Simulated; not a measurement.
With LDA in a plane-wave PAW code, CoSi2 in the fluorite or antifluorite type structure (Fm-3m) relaxes to a = 5.274 Å. Co has 8 nearest neighbours from 2.28 Å (cubic). Against the elements it lies at -0.62 eV/atom, with no fitted shifts.

Electronic character: metallic (no gap).

An equation-of-state fit gives a bulk modulus of 203 GPa. The relaxed-ion elastic constants in GPa are C11 = 276, C12 = 167, C44 = 100. The elastic constants imply a Debye temperature near 562 K. The phonon dispersion is stable (no imaginary branch). The highest mode at Γ lies at 348 cm^-1.

Measured, for comparison: a (Å) 5.365 [room temperature; as given in Ganesh Hegde, R. Chris Bowen, Applied Physics Letters (2014), arXiv:1405.1317] against 5.274; ΔH_f (eV/atom) -0.36 [room temperature; 298 K; as given in Amanda Wang, Ryan Kingsbury, Matthew McDermott et al., Scientific Reports (2021), doi:10.1038/s41598-021-94550-5] against -0.62. The calculation is for a static lattice.

The LDA relaxation kept the symmetry of its start. No spin polarisation was allowed. As this level gives no gap, shear constants depend on the k-mesh and smearing (Fermi–Dirac, 0.1 eV here). As this level gives no gap, phonon frequencies hold no LO–TO term and depend on the k-mesh and smearing (Fermi–Dirac, 0.1 eV here). The references are the lowest solids computed at this level, not always the standard phases.

Potentials: the later of the program's two PAW sets.
